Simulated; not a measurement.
# AlBH₂+ (doublet): one geometry, many settings

Aim: run AlBH₂+ (doublet) at one geometry under a spread of methods and options, and see what each costs and gives.

Computed with an electronic-structure code, Gaussian basis. Level: the settings change from run to run.

9 further runs of the same task are left out: 1 that didn't finish, 8 set aside as unsound or not needed.

**1. The system**

The geometry is a PBE0/def2-TZVP stationary point (not a proven minimum) of the parent state, kept for this charge and spin.

4 atoms, charge 1, spin multiplicity 2.

Atoms are counted from 1 here; the program's logs count them from 0.

Bond lengths: B1–Al2 2.240 Å, B1–H3 1.206 Å, B1–H4 1.206 Å. Angles: Al2–B1–H3 123.6°, Al2–B1–H4 123.6°, H3–B1–H4 112.9°.

**2. CASCI(1,3)/6-31G**

in.yaml reads:

```yaml
crystal:
  periodic: [false, false, false]
  atoms:
    - {symbol: B, position_ang: [0.000000, 0.000000, 1.484785]}
    - {symbol: Al, position_ang: [0.000000, 0.000000, -0.755666]}
    - {symbol: H, position_ang: [0.000000, 1.004980, 2.151421]}
    - {symbol: H, position_ang: [0.000000, -1.004980, 2.151421]}
basis:
  gaussian: {orbitals: 6-31G}
total_charge: 1
magnetization: {spin_polarized: false, initial_magnetization: 1}
correlation: {active_space: {window: {electrons: 1, orbitals: 3}, fixed_orbitals: true}}
```

Launch:

```bash
dft run in.yaml --threads 1 --pin off --events-out ev --progress --plain --max-ram 2393MiB
```

What it wrote:

```text
Functional definition: HF
  name "HF"
  cite "Fock, Z. Phys. 61, 126 (1930) doi:10.1007/BF01340294"
  parent pbe
  exchange = exact_x
  correlation = 0
328 factors; integrals over basis functions are off by at most 2.6e-4 eV
mean field evaluation 1: about -7275.4428 eV, gradient 1.1e1 eV
mean field evaluation 2: about -7275.4401 eV, gradient 1.1e1 eV
mean field evaluation 4: about -7276.4818 eV, gradient 1.3e0 eV
mean field evaluation 8: about -7276.5527 eV, gradient 4.8e-2 eV
mean field evaluation 16: about -7274.0633 eV, gradient 2.8e0 eV
mean field -7276.55270514 eV, -267.4083796892 hartree, gradient 2.2e-6 eV, S^2 0.750000; 0 other end points of the search recorded, 0 dependent functions left out
reference -7276.55270514 eV, -267.4083796892 hartree; 10, 9 occupied and 16, 17 virtual orbitals, 328 factors
state -7276.55270514 eV, -267.4083796892 hartree
Total energy: -7276.55270514 eV, -267.4083796892 hartree
```

Wall time 0.09 s (1 thread of AMD EPYC 9R05, shared host).

From the report: 1 determinant; active occupations 1.00, 0.00, 0.00. With so small a space the active step adds no correlation: the energy is the mean field's.

**3. BCCD(T) on UHF/6-31G**

Changes to in.yaml since step 2:

```diff
@@ -10,3 +10,4 @@
 total_charge: 1
-magnetization: {spin_polarized: false, initial_magnetization: 1}
-correlation: {active_space: {window: {electrons: 1, orbitals: 3}, fixed_orbitals: true}}
+magnetization: {spin_polarized: true, initial_magnetization: 1}
+correlation: {method: bccd_t, electrons: all}
+accuracy: high
```

The command is unchanged.

What it wrote (excerpt; [...] marks lines left out):

```text
Functional definition: HF
  name "HF"
  cite "Fock, Z. Phys. 61, 126 (1930) doi:10.1007/BF01340294"
  parent pbe
[...]
596 factors; integrals over basis functions are off by at most 3.5e-9 eV
[...]
mean field -7276.69098834 eV, -267.4134615031 hartree, gradient 3.3e-8 eV, S^2 0.780308; 4 other end points of the search recorded, 0 dependent functions left out
determinant -7276.69098834 eV, -267.4134615031 hartree, with singles and doubles -7279.19692531 eV, -267.5055529882 hartree
determinant -7274.45468856 eV, -267.3312790021 hartree, with singles and doubles -7277.24520355 eV, -267.4338285366 hartree
determinant -7273.90432544 eV, -267.3110535306 hartree, with singles and doubles -7276.22442174 eV, -267.3963154969 hartree
reference -7276.69098834 eV, -267.4134615031 hartree; 10, 9 occupied and 16, 17 virtual orbitals, 596 factors
second order -1.82225523 eV of doubles, -0.00000000 eV of singles
cycle   1  -2.50646607 eV  change   -5.3e-4 eV  update   3.7e-3
[...]
cycle  18  -2.50526955 eV  change   8.7e-10 eV  update   1.7e-9
perturbative correction -0.04594279 eV, -0.0016883665 hartree
Total energy: -7279.24220068 eV, -267.5072168273 hartree
```

Run time: 0.93 s. Hardware: 1 thread of AMD EPYC 9R05, shared host.

From the report: ⟨S²⟩ of the determinant 0.780 (pure doublet: 0.75); correlation -2.5512 eV; largest double amplitude 0.07.

**4. BCCD on UHF/def2-mTZVP**

Changes to in.yaml since step 3:

```diff
@@ -8,6 +8,6 @@
 basis:
-  gaussian: {orbitals: 6-31G}
+  gaussian: {orbitals: def2-mTZVP}
 total_charge: 1
 magnetization: {spin_polarized: true, initial_magnetization: 1}
-correlation: {method: bccd_t, electrons: all}
-accuracy: high
+correlation: {method: bccd, electrons: outside_noble_gas}
+scf: {lower_state_search: off}
```

Same command.

What it wrote (excerpt; [...] marks lines left out):

```text
Functional definition: HF
  name "HF"
  cite "Fock, Z. Phys. 61, 126 (1930) doi:10.1007/BF01340294"
  parent pbe
[...]
439 factors; integrals over basis functions are off by at most 9.4e-4 eV
[...]
mean field -7277.65888520 eV, -267.4490310566 hartree, gradient 9.2e-7 eV, S^2 0.785556; 0 other end points of the search recorded, 0 dependent functions left out
6 core orbitals not correlated: weight in the atoms' cores, before any rotation towards them, 1.000 or more for the frozen orbitals, at most 0.000 for the correlated occupied ones
reference -7277.65888520 eV, -267.4490310566 hartree; 4, 3 occupied and 37, 38 virtual orbitals, 439 factors
second order -2.36467981 eV of doubles, -0.00000000 eV of singles
cycle   1  -2.83711790 eV  change   -4.7e-1 eV  update   6.4e-2
[...]
cycle  11  -3.08693743 eV  change    1.0e-6 eV  update   4.3e-6
Total energy: -7280.74582262 eV, -267.5624739145 hartree
Checks for a lower state left out: stability, starts, cluster_reference, orbital_swaps, neighbouring_geometries, increment
```

It took 0.45 s on 1 thread of AMD EPYC 9R05, shared host.

From the report: ⟨S²⟩ of the determinant 0.786 (pure doublet: 0.75); correlation -3.0869 eV; largest double amplitude 0.08.

**5. CCSDT(Q)/B/6-31G**

Changes to in.yaml since step 4:

```diff
@@ -8,6 +8,7 @@
 basis:
-  gaussian: {orbitals: def2-mTZVP}
+  gaussian: {orbitals: 6-31G, point_charges: [{charge: -1.00, position_ang: [4.309, -0.864, -0.976]}]}
 total_charge: 1
 magnetization: {spin_polarized: true, initial_magnetization: 1}
-correlation: {method: bccd, electrons: outside_noble_gas}
-scf: {lower_state_search: off}
+hamiltonian: {xc: {name: PBE0}}
+correlation: {method: ccsdt_q_b, electrons: outside_noble_gas}
+scf: {omitted_lower_state_checks: [cluster_reference]}
```

Launched as before.

What it wrote (excerpt; [...] marks lines left out):

```text
Functional definition: PBE0
  name "PBE0"
  cite "Adamo & Barone, J. Chem. Phys. 110, 6158 (1999) doi:10.1063/1.478522"
  cite "Perdew, Burke & Ernzerhof, Phys. Rev. Lett. 77, 3865 (1996) doi:10.1103/PhysRevLett.77.3865"
  parent pbe
[...]
558 factors; integrals over basis functions are off by at most 2.1e-7 eV
[...]
mean field -7294.00301696 eV, -268.0496668204 hartree, gradient 5.8e-6 eV, S^2 0.757862; 1 other end points of the search recorded, 0 dependent functions left out
6 core orbitals not correlated: weight in the atoms' cores, before any rotation towards them, 1.000 or more for the frozen orbitals, at most 0.000 for the correlated occupied ones
reference -7279.87435307 eV, -267.5304479993 hartree; 4, 3 occupied and 16, 17 virtual orbitals, 558 factors
second order -1.77516825 eV of doubles, -0.07597057 eV of singles
cycle   1  -2.25693855 eV  change   -4.1e-1 eV  update   6.1e-2
[...]
cycle  17  -2.53134704 eV  change    2.4e-7 eV  update   5.3e-7
perturbative correction -0.00177810 eV, -0.0000653441 hartree
Total energy: -7282.40747821 eV, -267.6235386312 hartree
Checks for a lower state left out: cluster_reference
```

Wall time 0.99 s (1 thread of AMD EPYC 9R05, shared host).

From the report: ⟨S²⟩ of the determinant 0.758 (pure doublet: 0.75); correlation -2.5331 eV; T1 0.013; largest double amplitude 0.08. The orbitals are Kohn-Sham ones, so correlation energy and T1 don't compare with those on Hartree-Fock orbitals.

**6. CCSDT on UHF/6-31G***

in.yaml reads:

```yaml
crystal:
  periodic: [false, false, false]
  atoms:
    - {symbol: B, position_ang: [0.000000, 0.000000, 1.484785]}
    - {symbol: Al, position_ang: [0.000000, 0.000000, -0.755666]}
    - {symbol: H, position_ang: [0.000000, 1.004980, 2.151421]}
    - {symbol: H, position_ang: [0.000000, -1.004980, 2.151421]}
basis:
  gaussian: {orbitals: "6-31G*"}
total_charge: 1
magnetization: {spin_polarized: true, initial_magnetization: 1}
correlation: {method: ccsdt, electrons: outside_noble_gas}
scf: {omitted_lower_state_checks: [cluster_reference]}
output: {forces: true}
```

Launched as before.

What it wrote (excerpt; [...] marks lines left out):

```text
Functional definition: HF
  name "HF"
  cite "Fock, Z. Phys. 61, 126 (1930) doi:10.1007/BF01340294"
  parent pbe
[...]
664 factors; integrals over basis functions are off by at most 2.1e-7 eV
[...]
mean field -7277.13390616 eV, -267.4297384329 hartree, gradient 2.0e-6 eV, S^2 0.786202; 3 other end points of the search recorded, 0 dependent functions left out
6 core orbitals not correlated: weight in the atoms' cores, before any rotation towards them, 1.000 or more for the frozen orbitals, at most 0.000 for the correlated occupied ones
reference -7277.13390616 eV, -267.4297384329 hartree; 4, 3 occupied and 28, 29 virtual orbitals, 664 factors
second order -2.39583148 eV of doubles, -0.00000000 eV of singles
cycle   1  -2.88312250 eV  change   -4.9e-1 eV  update   6.8e-2
[...]
cycle  15  -3.24039260 eV  change    1.3e-7 eV  update   8.2e-7
[...]
Total energy: -7280.37429876 eV, -267.5488206646 hartree
Atom 0 at     0.000000     0.000000     1.484785 Å, force    -0.000000     0.000000     1.606712 eV/Å
Atom 1 at     0.000000     0.000000    -0.755666 Å, force    -0.000000     0.000000    -0.111494 eV/Å
Atom 2 at     0.000000     1.004980     2.151421 Å, force     0.000000     0.191497    -0.747609 eV/Å
Atom 3 at     0.000000    -1.004980     2.151421 Å, force    -0.000000    -0.191497    -0.747609 eV/Å
Dipole moment:     0.000000     0.000000    -0.320412 e Å
Checks for a lower state left out: cluster_reference
```

Wall time 7 s (1 thread of AMD EPYC 9R05, shared host); peak memory 0.34 GiB.

From the report: ⟨S²⟩ of the determinant 0.786 (pure doublet: 0.75); correlation -3.2404 eV; T1 0.022; largest double amplitude 0.08.

**7. The runs in one table**

Where basis and cores are those of an earlier FCI/6-31G run (-7279.1352 eV), and the state is the same kind, the miss against it is given.

```
                                                     level         correlated  functions  energy (eV)  from FCI (meV)    time
                                          CASCI(1,3)/6-31G                            26   -7276.5527          2582.4  0.09 s
                                      BCCD(T) on UHF/6-31G                all         26   -7279.2422                  0.93 s
                                    BCCD on UHF/def2-mTZVP  outside noble gas         47   -7280.7458                  0.45 s
CCSDT(Q)/B/6-31G (beside a point charge, on PBE0 orbitals)  outside noble gas         26   -7282.4075                  0.99 s
                                       CCSDT on UHF/6-31G*  outside noble gas         38   -7280.3743                     7 s
```

**8. What came out**

| quantity | value |
| --- | --- |
| runs | 5 |
| quickest | CASCI(1,3)/6-31G, 0.09 s |
| slowest | CCSDT on UHF/6-31G*, 7 s |

In words: Total energies in different bases, with other cores or another treatment of relativity can't be set against each other. CCSDT on UHF/6-31G* took 78 times as long as CASCI(1,3)/6-31G; the jobs differ in more than the method. Hartree-Fock, CASSCF and CASCI lack dynamic correlation by design.
